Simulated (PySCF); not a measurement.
# methyl isopropyl ketone (C₅H₁₀O): NMR shifts at several levels of theory, part 2 of 2

PySCF 2.14.0. Atoms count from 0. The steps go on from the part before.

## (6) Shielding tensors: PBE0/6-311+G(2d,p)

Job settings and geometry (Å):

```
{"job": {"kind": "nmr", "xc": "PBE0", "basis": "6-311+G(2d,p)", "pop": true}, "charge": 0, "multiplicity": 1}
C      2.086081     0.406762     0.250280
C      0.953575    -0.509611    -0.148430
O      1.156307    -1.514162    -0.787785
C     -0.454204    -0.114475     0.287650
C     -1.430892    -1.258434     0.072138
C     -0.899478     1.157402    -0.441387
H      3.037218    -0.022005    -0.088188
H      2.105181     0.544469     1.342839
H      1.956850     1.404878    -0.195592
H     -0.395101     0.122640     1.366522
H     -1.512833    -1.499806    -0.997893
H     -2.430450    -0.992851     0.447658
H     -1.096274    -2.172010     0.583564
H     -0.915125     0.994671    -1.530960
H     -1.917645     1.437326    -0.131739
H     -0.243211     2.015212    -0.233439
```

Method: GIAO PBE0/6-311+G(2d,p) NMR shielding, non-relativistic, gas phase.

Standard output:

```text
coarse grid: 12720 points
cycle   1  E = -271.3993371133  dE =  5.477e-01  |g| = 8.186e-01  |ddm| = 3.297e+00
cycle   2  E = -271.0094519331  dE =  3.899e-01  |g| = 1.640e+00  |ddm| = 4.003e+00
cycle   3  E = -271.5305331293  dE = -5.211e-01  |g| = 1.910e-01  |ddm| = 3.572e+00
cycle   4  E = -271.5385746471  dE = -8.042e-03  |g| = 5.897e-02  |ddm| = 2.911e-01
cycle   5  E = -271.5393552789  dE = -7.806e-04  |g| = 1.068e-02  |ddm| = 9.888e-02
cycle   6  E = -271.5393781573  dE = -2.288e-05  |g| = 3.890e-03  |ddm| = 2.784e-02
cycle   7  E = -271.5393814640  dE = -3.307e-06  |g| = 8.195e-04  |ddm| = 4.250e-03
final grid: 120968 points
cycle   8  E = -271.5375934780  dE = -5.338e-05  |g| = 1.239e-02  |ddm| = 1.006e-01
cycle   9  E = -271.5375249016  dE =  6.858e-05  |g| = 2.264e-02  |ddm| = 2.568e-02
cycle  10  E = -271.5376229662  dE = -9.806e-05  |g| = 2.857e-03  |ddm| = 1.733e-02
cycle  11  E = -271.5376246113  dE = -1.645e-06  |g| = 2.446e-04  |ddm| = 3.196e-03
cycle  12  E = -271.5376246244  dE = -1.311e-08  |g| = 9.253e-05  |ddm| = 5.300e-04
cycle  13  E = -271.5376246264  dE = -1.970e-09  |g| = 2.588e-05  |ddm| = 1.994e-04
cycle  14  E = -271.5376246265  dE = -1.645e-10  |g| = 4.245e-06  |ddm| = 3.299e-05
converged SCF energy = -271.5376246265

GIAO shielding tensors (ppm)
atom      isotropic    diamagn.    paramagn.     s11        s22        s33       span
  0 C      158.896     247.404     -88.509    136.067    148.305    192.316     56.249
  1 C      -27.336     250.595    -277.931   -109.906    -72.262    100.159    210.065
  2 O     -316.328     397.626    -713.954   -899.009   -396.179    346.204   1245.213
  3 C      142.723     232.989     -90.266    121.940    138.585    167.644     45.704
  4 C      169.089     246.306     -77.217    159.155    163.810    184.303     25.147
  5 C      165.324     247.060     -81.736    148.122    161.252    186.599     38.477
  6 H       29.689      29.291       0.398     26.497     28.249     34.319      7.822
  7 H       29.558      30.232      -0.674     26.243     29.324     33.107      6.864
  8 H       28.974      31.219      -2.244     25.026     30.383     31.515      6.489
  9 H       29.007      28.366       0.642     24.941     29.172     32.908      7.967
 10 H       30.432      30.226       0.206     27.696     28.202     35.397      7.701
 11 H       30.970      30.224       0.746     26.974     29.219     36.716      9.743
 12 H       30.401      30.360       0.041     26.595     27.836     36.773     10.177
 13 H       30.804      30.935      -0.131     27.660     28.826     35.926      8.266
 14 H       30.362      29.937       0.424     26.444     28.718     35.922      9.478
 15 H       30.062      31.633      -1.570     25.767     29.061     35.359      9.592
```

It took 30 s on 1 thread, shared host.

Key values: δ C1 213.8, C3 43.7, C0 27.5, C4 19.2, H9 2.50, H6 2.10 ppm (means over like atoms).

## (7) NMR shieldings: PBE0/def2-SVP

Same as in step 6 but for these lines:

```diff
@@ -1,2 +1,2 @@
-{"job": {"kind": "nmr", "xc": "PBE0", "basis": "6-311+G(2d,p)", "pop": true}, "charge": 0, "multiplicity": 1}
+{"job": {"kind": "nmr", "xc": "PBE0", "basis": "def2-SVP", "pop": true}, "charge": 0, "multiplicity": 1}
 C      2.086081     0.406762     0.250280
```

Method: GIAO PBE0/def2-SVP NMR shielding, non-relativistic, gas phase.

Standard output:

```text
coarse grid: 12720 points
cycle   1  E = -271.0785067585  dE =  5.090e-01  |g| = 7.930e-01  |ddm| = 3.905e+00
cycle   2  E = -270.7120644730  dE =  3.664e-01  |g| = 1.574e+00  |ddm| = 3.747e+00
cycle   3  E = -271.2081387212  dE = -4.961e-01  |g| = 1.678e-01  |ddm| = 2.946e+00
cycle   4  E = -271.2147601349  dE = -6.621e-03  |g| = 5.208e-02  |ddm| = 2.125e-01
cycle   5  E = -271.2153937153  dE = -6.336e-04  |g| = 9.443e-03  |ddm| = 6.136e-02
cycle   6  E = -271.2154125057  dE = -1.879e-05  |g| = 3.397e-03  |ddm| = 1.170e-02
cycle   7  E = -271.2154150512  dE = -2.546e-06  |g| = 7.841e-04  |ddm| = 5.640e-03
final grid: 120968 points
cycle   8  E = -271.2614912957  dE = -1.821e-05  |g| = 1.167e-02  |ddm| = 3.500e-02
cycle   9  E = -271.2614278552  dE =  6.344e-05  |g| = 2.128e-02  |ddm| = 3.322e-02
cycle  10  E = -271.2615201815  dE = -9.233e-05  |g| = 2.533e-03  |ddm| = 2.389e-02
cycle  11  E = -271.2615215999  dE = -1.418e-06  |g| = 1.306e-04  |ddm| = 2.763e-03
cycle  12  E = -271.2615216035  dE = -3.613e-09  |g| = 6.753e-05  |ddm| = 3.224e-04
cycle  13  E = -271.2615216047  dE = -1.146e-09  |g| = 1.585e-05  |ddm| = 9.658e-05
cycle  14  E = -271.2615216048  dE = -6.844e-11  |g| = 2.933e-06  |ddm| = 2.229e-05
converged SCF energy = -271.2615216048

GIAO shielding tensors (ppm)
atom      isotropic    diamagn.    paramagn.     s11        s22        s33       span
  0 C      167.754     251.209     -83.455    146.296    158.786    198.179     51.883
  1 C      -11.749     253.982    -265.730    -87.785    -58.562    111.100    198.885
  2 O     -299.915     393.729    -693.644   -896.776   -371.219    368.250   1265.026
  3 C      153.382     252.243     -98.861    133.968    148.106    178.073     44.105
  4 C      175.924     244.042     -68.118    166.205    172.303    189.264     23.058
  5 C      172.944     246.142     -73.198    156.560    170.251    192.021     35.461
  6 H       29.746      28.705       1.041     26.351     28.010     34.877      8.527
  7 H       29.496      30.484      -0.988     26.119     29.176     33.191      7.072
  8 H       28.909      31.173      -2.264     24.786     30.280     31.661      6.876
  9 H       29.213      33.889      -4.676     25.135     29.239     33.266      8.131
 10 H       30.341      30.689      -0.348     27.356     27.990     35.677      8.321
 11 H       30.852      29.563       1.289     26.705     29.060     36.792     10.087
 12 H       30.374      29.978       0.396     26.383     27.739     37.001     10.618
 13 H       30.662      31.315      -0.653     27.351     28.685     35.950      8.599
 14 H       30.293      30.228       0.065     26.301     28.537     36.041      9.741
 15 H       30.061      31.736      -1.675     25.647     29.022     35.513      9.866
```

Run time: 14 s. Hardware: 1 thread, shared host.

Key values: δ C1 205.5, C3 40.3, C0 26.0, C4 19.3, H9 2.13, H6 1.96 ppm (means over like atoms).

## (8) Nuclear shieldings: PBE0/def2-TZVP

Same as in step 7 but for these lines:

```diff
@@ -1,2 +1,2 @@
-{"job": {"kind": "nmr", "xc": "PBE0", "basis": "def2-SVP", "pop": true}, "charge": 0, "multiplicity": 1}
+{"job": {"kind": "nmr", "xc": "PBE0", "basis": "def2-TZVP", "pop": true}, "charge": 0, "multiplicity": 1}
 C      2.086081     0.406762     0.250280
```

Level: GIAO PBE0/def2-TZVP NMR shielding, non-relativistic, gas phase.

Standard output:

```text
coarse grid: 12720 points
cycle   1  E = -271.4290521746  dE =  5.387e-01  |g| = 8.247e-01  |ddm| = 2.776e+00
cycle   2  E = -271.0488827616  dE =  3.802e-01  |g| = 1.634e+00  |ddm| = 6.135e+00
cycle   3  E = -271.5607499457  dE = -5.119e-01  |g| = 1.939e-01  |ddm| = 5.345e+00
cycle   4  E = -271.5690334087  dE = -8.283e-03  |g| = 5.933e-02  |ddm| = 1.748e-01
cycle   5  E = -271.5698159221  dE = -7.825e-04  |g| = 1.105e-02  |ddm| = 4.938e-02
cycle   6  E = -271.5698406342  dE = -2.471e-05  |g| = 3.974e-03  |ddm| = 1.191e-02
cycle   7  E = -271.5698440422  dE = -3.408e-06  |g| = 8.539e-04  |ddm| = 5.891e-03
final grid: 120968 points
cycle   8  E = -271.5581356899  dE = -6.131e-05  |g| = 1.206e-02  |ddm| = 7.653e-02
cycle   9  E = -271.5580720562  dE =  6.363e-05  |g| = 2.190e-02  |ddm| = 2.632e-02
cycle  10  E = -271.5581638892  dE = -9.183e-05  |g| = 2.836e-03  |ddm| = 2.088e-02
cycle  11  E = -271.5581654937  dE = -1.605e-06  |g| = 2.305e-04  |ddm| = 3.519e-03
cycle  12  E = -271.5581655055  dE = -1.177e-08  |g| = 9.421e-05  |ddm| = 3.161e-04
cycle  13  E = -271.5581655075  dE = -2.061e-09  |g| = 2.586e-05  |ddm| = 9.955e-05
cycle  14  E = -271.5581655077  dE = -1.639e-10  |g| = 3.932e-06  |ddm| = 2.541e-05
converged SCF energy = -271.5581655077

GIAO shielding tensors (ppm)
atom      isotropic    diamagn.    paramagn.     s11        s22        s33       span
  0 C      158.586     250.526     -91.940    135.489    148.188    192.082     56.593
  1 C      -28.783     245.746    -274.528   -112.413    -74.059    100.124    212.538
  2 O     -321.898     397.002    -718.901   -909.138   -407.114    350.557   1259.695
  3 C      142.087     248.321    -106.234    121.564    137.584    167.113     45.550
  4 C      168.336     244.019     -75.683    158.198    162.954    183.856     25.657
  5 C      164.847     247.241     -82.394    147.591    160.766    186.184     38.593
  6 H       29.698      30.130      -0.432     26.545     28.237     34.312      7.767
  7 H       29.546      30.366      -0.819     26.271     29.356     33.013      6.743
  8 H       28.940      30.756      -1.816     25.036     30.362     31.423      6.388
  9 H       28.964      33.080      -4.116     24.947     29.144     32.801      7.854
 10 H       30.408      29.998       0.410     27.665     28.174     35.385      7.719
 11 H       30.933      29.687       1.246     26.948     29.208     36.643      9.695
 12 H       30.372      29.617       0.755     26.600     27.802     36.713     10.113
 13 H       30.775      30.956      -0.182     27.615     28.866     35.843      8.228
 14 H       30.320      30.325      -0.006     26.407     28.701     35.851      9.444
 15 H       30.011      31.397      -1.387     25.714     29.008     35.310      9.596
```

Run time: 42 s. Hardware: 1 thread, shared host.

This run: δ C1 215.4, C3 44.6, C0 28.1, C4 20.1, H9 2.52, H6 2.09 ppm (means over like atoms).

## (9) Side by side: NMR shifts

Shifts (ppm) of some atoms, chosen among heavy atoms and hydrogens apart, means over like atoms, with basis size and wall time:

```csv
run,C1,C3,C0,C4,H6,H9,O2,functions,time
PBE0/STO-3G,137.4,38.0,26.2,22.2,2.05,1.97,629.1,40,3.7 s
PBE0/6-31G,205.2,41.6,28.6,20.3,2.31,2.56,652.6,74,7 s
PBE0/6-31G*,198.5,39.6,26.5,19.3,1.98,2.46,608.6,104,10 s
"PBE0/6-311+G(2d,p)",213.8,43.7,27.5,19.2,2.10,2.50,642.9,222,30 s
PBE0/def2-SVP,205.5,40.3,26.0,19.3,1.96,2.13,643.0,134,14 s
PBE0/def2-TZVP,215.4,44.6,28.1,20.1,2.09,2.52,654.5,246,42 s
measured,–,41.6,–,18.2,–,2.58,–,–,–
```

Measured: solution, not stated per compound (mostly CDCl3 or CCl4); Pretsch, Buehlmann, Badertscher, Structure Determination of Organic Compounds, 4th ed. (2009).

## (10) Outcome

The summary covers parts 1 to 2.

| quantity | value |
| --- | --- |
| point group | C1 |
| rotational constants (main isotopes) | 4.73, 3.01, 2.14 GHz |
| 13C shifts against TMS (PBE0/STO-3G, means over atoms taken as alike) | 137.4, 38.0, 26.2, 22.2 ppm |
| 1H shifts against TMS (PBE0/STO-3G, means over atoms taken as alike) | 2.05, 1.97, 1.01 ppm |
| 17O shifts against H2O (PBE0/STO-3G) | 629.1 ppm |
| measured, and computed on the same scale | C3 δ 41.6, 38.0; C4 δ 18.2, 22.2; H9 δ 2.58, 1.97; H10 δ 1.11, 1.01 ppm |
| range of the shift of C1 | 137.4 to 215.4 ppm |
| property runs in this session | 6, of which 0 failed and 1 gave unsound results |

Single values in the summary come from the first run of each kind that ended normally (PBE0/STO-3G), which need not be the best level. A minimal basis gives no usable values, so read them as a test of settings alone. Relaxing lowered the energy by 0.056 eV in 5 steps; the close pair that moved most is C1–O2, from 1.231 to 1.208 Å. At PBE0/STO-3G: The widest tensor belongs to O2: span 1507 ppm, with a paramagnetic part of -672 ppm. 2 measured 13C shifts can be compared: mean absolute error 3.8 ppm, mean signed error +0.2 ppm. Against the measured 1H shifts the unscaled results are off by 0.36 ppm on average (signed mean -0.36, 2 signals). Vibration, temperature and solvent are missing from the calculation, and it holds one conformer, so part of the miss against the measured shifts is not the functional's. In ppm, C1 moves most: its shift spreads over 78.0 ppm, from 137.4 (PBE0/STO-3G) to 215.4 (PBE0/def2-TZVP). A minimal basis is unusable for shieldings, so that end is no result. For the 2 measured 13C shifts, PBE0/6-31G misses least (1.1 ppm, 7 s) and PBE0/STO-3G most (3.8 ppm, 3.7 s). For the 2 measured 1H shifts, PBE0/6-31G misses least (0.06 ppm, 7 s) and PBE0/STO-3G most (0.36 ppm, 3.7 s). One molecule ranks no method: errors cancel, and vibration and temperature are missing from all runs.
